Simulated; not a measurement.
According to the unnamed program at the r²SCAN level (PAW), BeBr₂ in the orthorhombic phase (Ibam; Be on 4a, Br on 8j) relaxes to a = 5.769 Å, b = 10.746 Å, c = 5.559 Å. Be has 4 nearest neighbours from 2.19 Å (tetrahedral); Br has 2 nearest neighbours from 2.19 Å (bent). Against the elements it lies at -1.16 eV/atom, with no fitted shifts.

The Kohn–Sham gap is 5.96 eV (indirect).

Measured, for comparison: ΔH_f (eV/atom) -1.23 [room temperature; 298 K; as given in Amanda Wang, Ryan Kingsbury, Matthew McDermott et al., Scientific Reports (2021), doi:10.1038/s41598-021-94550-5] against -1.16. The calculation is for a static lattice.

The first step of the workflow began from a Materials Project structure, measured or hypothetical; the Crystallography Open Database files this formula in space group No. 72, but the cells were not matched. Its standing as an ambient phase is unchecked. The r²SCAN relaxation kept the symmetry of its start; its stability against distortions is not shown here. A crystal of weakly bound chains computed without a dispersion correction: the cell and the soft elastic constants depend strongly on that. The references are the lowest solids computed at this level, not always the standard phases. Spin–orbit coupling is left out wherever it is not named.

Potentials: the later of the program's two PAW sets.
